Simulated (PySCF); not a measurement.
These are ωB97X-D3(BJ)/def2-TZVP // PBE0-D3(BJ)/def2-TZVP (PySCF) values and carry that method's errors.

```python
import json, numpy as np
from pyscf import gto, dft
from fastk import lowrank_exchange
atoms = """
C      0.929347    -0.401386    -0.056352
C     -0.537842    -0.058707    -0.018594
O     -0.658867     1.329977     0.223908
H      1.431682     0.157175    -0.848655
H      1.068890    -1.468622    -0.242005
H      1.404913    -0.149403     0.893604
H     -1.037102    -0.636617     0.771847
H     -1.010290    -0.329527    -0.973312
H     -1.590732     1.557111     0.249560
"""
def scf(charge, spin, dm0=None):
    mol = gto.M(atom=atoms, basis='def2-tzvp', ecp={}, charge=charge, spin=spin, verbose=4, max_memory=5040)
    mf = dft.KS(mol, xc='wb97x-d3bj').density_fit(auxbasis="def2-universal-jkfit")
    mf.grids.level = 3
    mf.conv_tol = 1e-8
    mf.max_cycle = 60
    mf.kernel(dm0)
    if not mf.converged:
        mf = mf.newton().run(mf.mo_coeff, mf.mo_occ).undo_soscf()
    return mf
mf = scf(0, 0)
lowrank_exchange(mf)  # same exchange matrices as the stock routine, built faster for response steps
e, occ = np.ravel(mf.mo_energy), np.ravel(mf.mo_occ)
ev = 27.211386245988
occupied, empty = np.sort(e[occ > 0]) * ev, np.sort(e[occ == 0]) * ev
print("highest occupied levels (eV):", np.round(occupied[-6:], 3))
print("lowest empty levels (eV):", np.round(empty[:6], 3))
res = dict(converged=bool(mf.converged), energy=mf.e_tot, dispersion=float(mf.get_dispersion()) if mf.do_disp() else 0.0, nlc=bool(mf.do_nlc()), nao=mf.mol.nao, cycles=mf.cycles,
           occupied=occupied[-8:].tolist(), empty=empty[:8].tolist(), dipole=mf.dip_moment().tolist(), s2=float(mf.spin_square()[0]),
           mulliken=mf.mulliken_pop(verbose=3)[1].tolist(), meta_lowdin=mf.mulliken_meta(verbose=3)[1].tolist())
mf.grids = dft.gen_grid.Grids(mf.mol).set(level=1).build()  # coarser grid for the response steps
for singlet, n in ((True, 6), (False, 3)):
    td = mf.TDA(); td.singlet = singlet; td.nstates = n; td.conv_tol = 1e-4; td.kernel(); td.analyze(verbose=3)
    res["singlets" if singlet else "triplets"] = dict(e=(td.e * ev).tolist(), converged=np.ravel(td.converged).tolist(), f=td.oscillator_strength().tolist() if singlet else None)
dm = mf.make_rdm1()
res["vertical"] = []
for charge, spin in [(1, 1)]:
    ion = scf(charge, spin, np.array([dm / 2, dm / 2]) if dm.ndim == 2 else dm.sum(0))
    res["vertical"].append(dict(charge=charge, spin=spin, energy=ion.e_tot, converged=bool(ion.converged), s2=float(ion.spin_square()[0]), homo=float(np.ravel(ion.mo_energy)[np.ravel(ion.mo_occ) > 0].max() * ev)))
json.dump(res, open("result.json", "w"))
```

Output (fastk is a local helper that only speeds up exchange builds; the second block of atomic charges is the meta-Löwdin one):

```
nuclear repulsion = 82.1089095314276
number of shells = 57
number of NR pGTOs = 186
number of NR cGTOs = 129
basis = def2-tzvp
ecp = {}

******** <class 'pyscf.df.df_jk.DFRKS'> ********
method = DFRKS
initial guess = minao
damping factor = 0
level_shift factor = 0
DIIS = <class 'pyscf.scf.diis.CDIIS'>
diis_start_cycle = 1
diis_space = 8
diis_damp = 0
SCF conv_tol = 1e-08
SCF conv_tol_grad = None
SCF max_cycles = 60
direct_scf = False
XC library pyscf.dft.libxc version 7.1.2
    S. Lehtola, C. Steigemann, M. J. T. Oliveira, and M. A. L. Marques,  SoftwareX 7, 1–5 (2018)
XC functionals = wb97x-d3bj
    N. Mardirossian and M. Head-Gordon,  Phys. Chem. Chem. Phys. 16, 9904–9924 (2014)
radial grids:
    Treutler-Ahlrichs [JCP 102, 346 (1995); DOI:10.1063/1.469408] (M4) radial grids

becke partition: Becke, JCP 88, 2547 (1988); DOI:10.1063/1.454033
grids dens level: 3
symmetrized grids: False
small_rho_cutoff = 0
Initial guess from minao.
tot grids = 101168
******** <class 'pyscf.df.df.DF'> ********
auxbasis = def2-universal-jkfit
Create RSH-DF object <pyscf.df.df.DF object at 0x14e67d685150> for omega=0.3
******** <class 'pyscf.df.df.DF'> ********
auxbasis = auxmol.basis = def2-universal-jkfit
Calc dispersion correction with DFTD3.
Parameters: xc=wb97x, version=d3bj, atm=False
init E= -155.339454240517
  HOMO = -0.349149547569674  LUMO = 0.0530425829986569  gap/eV = 10.94421
cycle= 1 E= -155.098326297333  delta_E= 0.241  |g|= 0.59  |ddm|= 1.89
  HOMO = -0.274530566646686  LUMO = 0.108695568757934  gap/eV = 10.42811
cycle= 2 E= -155.099450289066  delta_E= -0.00112  |g|= 0.628  |ddm|= 0.784
  HOMO = -0.384579268510546  LUMO = 0.10613864751382  gap/eV = 13.35311
cycle= 3 E= -155.162934141417  delta_E= -0.0635  |g|= 0.0342  |ddm|= 0.407
  HOMO = -0.380274505425898  LUMO = 0.10901191704281  gap/eV = 13.31416
cycle= 4 E= -155.163173617328  delta_E= -0.000239  |g|= 0.0117  |ddm|= 0.028
  HOMO = -0.38165125497687  LUMO = 0.108818584561892  gap/eV = 13.34636
cycle= 5 E= -155.163206000571  delta_E= -3.24e-05  |g|= 0.00356  |ddm|= 0.0109
  HOMO = -0.381603789000724  LUMO = 0.108780361504948  gap/eV = 13.34403
cycle= 6 E= -155.16320914665  delta_E= -3.15e-06  |g|= 0.000453  |ddm|= 0.00293
  HOMO = -0.381579243241479  LUMO = 0.108793766614827  gap/eV = 13.34373
cycle= 7 E= -155.163209240946  delta_E= -9.43e-08  |g|= 7.14e-05  |ddm|= 0.000948
  HOMO = -0.381582700843605  LUMO = 0.108790335222771  gap/eV = 13.34373
cycle= 8 E= -155.163209243889  delta_E= -2.94e-09  |g|= 1.49e-05  |ddm|= 0.000208
  HOMO = -0.381584779741488  LUMO = 0.108790725874812  gap/eV = 13.34380
Extra cycle  E= -155.163209243986  delta_E= -9.67e-11  |g|= 7.21e-06  |ddm|= 3.8e-05
converged SCF energy = -155.163209243986
highest occupied levels (eV): [-15.877 -14.027 -13.35  -12.889 -11.984 -10.383]
lowest empty levels (eV): [2.96  3.782 4.663 4.92  5.331 5.955]
Calc dispersion correction with DFTD3.
Parameters: xc=wb97x, version=d3bj, atm=False
Dipole moment(X, Y, Z, Debye): -1.25402, -0.98432, -0.19245
 ** Mulliken atomic charges  **
charge of    0C =     -0.30752
charge of    1C =     -0.01677
charge of    2O =     -0.44950
charge of    3H =      0.11068
charge of    4H =      0.10111
charge of    5H =      0.11067
charge of    6H =      0.07664
charge of    7H =      0.07665
charge of    8H =      0.29806
 ** Mulliken atomic charges  **
charge of    0C =     -0.32381
charge of    1C =      0.03560
charge of    2O =     -0.54790
charge of    3H =      0.11330
charge of    4H =      0.10892
charge of    5H =      0.11330
charge of    6H =      0.08403
charge of    7H =      0.08403
charge of    8H =      0.33255
tot grids = 30376

******** <class 'pyscf.tdscf.rks.TDA'> for <class 'pyscf.df.df_jk.DFRKS'> ********
nstates = 6 singlet
deg_eia_thresh = 1.000e-03
wfnsym = None
conv_tol = 0.0001
eigh lindep = 1e-12
eigh level_shift = 0
eigh max_cycle = 100

Excitation energies (eV)
[ 7.43408985  9.05343685  9.41292448 10.12491702 10.20007766 10.52650169]

** Singlet excitation energies and oscillator strengths **
Excited State   1:      7.43409 eV    166.78 nm  f=0.0000
Excited State   2:      9.05344 eV    136.95 nm  f=0.0247
Excited State   3:      9.41292 eV    131.72 nm  f=0.0032
Excited State   4:     10.12492 eV    122.45 nm  f=0.0949
Excited State   5:     10.20008 eV    121.55 nm  f=0.1096
Excited State   6:     10.52650 eV    117.78 nm  f=0.0140

******** <class 'pyscf.tdscf.rks.TDA'> for <class 'pyscf.df.df_jk.DFRKS'> ********
nstates = 3 triplet
deg_eia_thresh = 1.000e-03
wfnsym = None
conv_tol = 0.0001
eigh lindep = 1e-12
eigh level_shift = 0
eigh max_cycle = 100

Excitation energies (eV)
[7.0623924  8.70116803 8.93353517]

** Triplet excitation energies and oscillator strengths **
Excited State   1:      7.06239 eV    175.56 nm  f=0.0000
Excited State   2:      8.70117 eV    142.49 nm  f=0.0000
Excited State   3:      8.93354 eV    138.79 nm  f=0.0000

nuclear repulsion = 82.1089095314276
number of shells = 57
number of NR pGTOs = 186
number of NR cGTOs = 129
basis = def2-tzvp
ecp = {}

******** <class 'pyscf.df.df_jk.DFUKS'> ********
method = DFUKS
initial guess = minao
damping factor = 0
level_shift factor = 0
DIIS = <class 'pyscf.scf.diis.CDIIS'>
diis_start_cycle = 1
diis_space = 8
diis_damp = 0
SCF conv_tol = 1e-08
SCF conv_tol_grad = None
SCF max_cycles = 60
direct_scf = False
number electrons alpha = 13  beta = 12
XC library pyscf.dft.libxc version 7.1.2
    S. Lehtola, C. Steigemann, M. J. T. Oliveira, and M. A. L. Marques,  SoftwareX 7, 1–5 (2018)
XC functionals = wb97x-d3bj
    N. Mardirossian and M. Head-Gordon,  Phys. Chem. Chem. Phys. 16, 9904–9924 (2014)
radial grids:
    Treutler-Ahlrichs [JCP 102, 346 (1995); DOI:10.1063/1.469408] (M4) radial grids

becke partition: Becke, JCP 88, 2547 (1988); DOI:10.1063/1.454033
grids dens level: 3
symmetrized grids: False
small_rho_cutoff = 0
tot grids = 101168
******** <class 'pyscf.df.df.DF'> ********
auxbasis = def2-universal-jkfit
Create RSH-DF object <pyscf.df.df.DF object at 0x14e65408d790> for omega=0.3
******** <class 'pyscf.df.df.DF'> ********
auxbasis = auxmol.basis = def2-universal-jkfit
Calc dispersion correction with DFTD3.
Parameters: xc=wb97x, version=d3bj, atm=False
init E= -155.163209243986
  alpha nocc = 13  HOMO = -0.381582877561527  LUMO = 0.108790777358703
  beta  nocc = 12  HOMO = -0.440410753112946  LUMO = -0.381582877561527

WARN: HOMO -0.381582877561527 >= LUMO -0.381582877561527

cycle= 1 E= -154.69812951842  delta_E= 0.465  |g|= 0.392  |ddm|= 0.54
  alpha nocc = 13  HOMO = -0.704961605080475  LUMO = -0.1726808947972
  beta  nocc = 12  HOMO = -0.715439109694533  LUMO = -0.537005489204148
  HOMO = -0.70496160508  LUMO = -0.537005489204  gap/eV = 4.57032
cycle= 2 E= -154.695007020756  delta_E= 0.00312  |g|= 0.481  |ddm|= 0.49
  alpha nocc = 13  HOMO = -0.709249901384142  LUMO = -0.125612453212646
  beta  nocc = 12  HOMO = -0.704658857199207  LUMO = -0.433478682717571
  HOMO = -0.704658857199  LUMO = -0.433478682718  gap/eV = 7.37919
cycle= 3 E= -154.769792770221  delta_E= -0.0748  |g|= 0.0494  |ddm|= 0.199
  alpha nocc = 13  HOMO = -0.694016981796168  LUMO = -0.115251630136374
  beta  nocc = 12  HOMO = -0.693276277918152  LUMO = -0.407811639675828
  HOMO = -0.693276277918  LUMO = -0.407811639676  gap/eV = 7.76789
cycle= 4 E= -154.770865255414  delta_E= -0.00107  |g|= 0.0206  |ddm|= 0.0448
  alpha nocc = 13  HOMO = -0.694459333038172  LUMO = -0.114141399861584
  beta  nocc = 12  HOMO = -0.69375108464831  LUMO = -0.403180778329375
  HOMO = -0.693751084648  LUMO = -0.403180778329  gap/eV = 7.90682
cycle= 5 E= -154.771205143019  delta_E= -0.00034  |g|= 0.00845  |ddm|= 0.022
  alpha nocc = 13  HOMO = -0.693573141778437  LUMO = -0.114979685643277
  beta  nocc = 12  HOMO = -0.693490828521111  LUMO = -0.402731473201406
  HOMO = -0.693490828521  LUMO = -0.402731473201  gap/eV = 7.91197
cycle= 6 E= -154.771317770045  delta_E= -0.000113  |g|= 0.00504  |ddm|= 0.0123
  alpha nocc = 13  HOMO = -0.692190016241018  LUMO = -0.115751817929699
  beta  nocc = 12  HOMO = -0.692936442980974  LUMO = -0.402615276430517
  HOMO = -0.692190016241  LUMO = -0.402615276431  gap/eV = 7.87973
cycle= 7 E= -154.771378869009  delta_E= -6.11e-05  |g|= 0.00276  |ddm|= 0.00955
  alpha nocc = 13  HOMO = -0.691662715144306  LUMO = -0.116389056124135
  beta  nocc = 12  HOMO = -0.693336092670845  LUMO = -0.402559136676256
  HOMO = -0.691662715144  LUMO = -0.402559136676  gap/eV = 7.86691
cycle= 8 E= -154.771405716415  delta_E= -2.68e-05  |g|= 0.00106  |ddm|= 0.00799
  alpha nocc = 13  HOMO = -0.691120282516174  LUMO = -0.116716117195764
  beta  nocc = 12  HOMO = -0.693178988225536  LUMO = -0.40257907159522
  HOMO = -0.691120282516  LUMO = -0.402579071595  gap/eV = 7.85161
cycle= 9 E= -154.771410381761  delta_E= -4.67e-06  |g|= 0.000323  |ddm|= 0.00388
  alpha nocc = 13  HOMO = -0.690988894259506  LUMO = -0.116778362845579
  beta  nocc = 12  HOMO = -0.693141832737866  LUMO = -0.402613394886277
  HOMO = -0.69098889426  LUMO = -0.402613394886  gap/eV = 7.84710
cycle= 10 E= -154.771410739913  delta_E= -3.58e-07  |g|= 7.39e-05  |ddm|= 0.00121
  alpha nocc = 13  HOMO = -0.690964919820882  LUMO = -0.116784893099751
  beta  nocc = 12  HOMO = -0.693134400340863  LUMO = -0.402600015612006
  HOMO = -0.690964919821  LUMO = -0.402600015612  gap/eV = 7.84681
cycle= 11 E= -154.771410751891  delta_E= -1.2e-08  |g|= 1.57e-05  |ddm|= 0.000202
  alpha nocc = 13  HOMO = -0.690966832538689  LUMO = -0.116787605073124
  beta  nocc = 12  HOMO = -0.693140055889248  LUMO = -0.40260133740205
  HOMO = -0.690966832539  LUMO = -0.402601337402  gap/eV = 7.84682
cycle= 12 E= -154.771410752318  delta_E= -4.26e-10  |g|= 5.25e-06  |ddm|= 3.36e-05
  alpha nocc = 13  HOMO = -0.690966860508002  LUMO = -0.116787090792364
  beta  nocc = 12  HOMO = -0.693139862552132  LUMO = -0.402600441942372
  HOMO = -0.690966860508  LUMO = -0.402600441942  gap/eV = 7.84685
Extra cycle  E= -154.771410752346  delta_E= -2.88e-11  |g|= 3.71e-06  |ddm|= 8.13e-06
converged SCF energy = -154.771410752346  <S^2> = 0.75497341  2S+1 = 2.0049672
```

Cost: about 50 core-seconds (a rough figure).
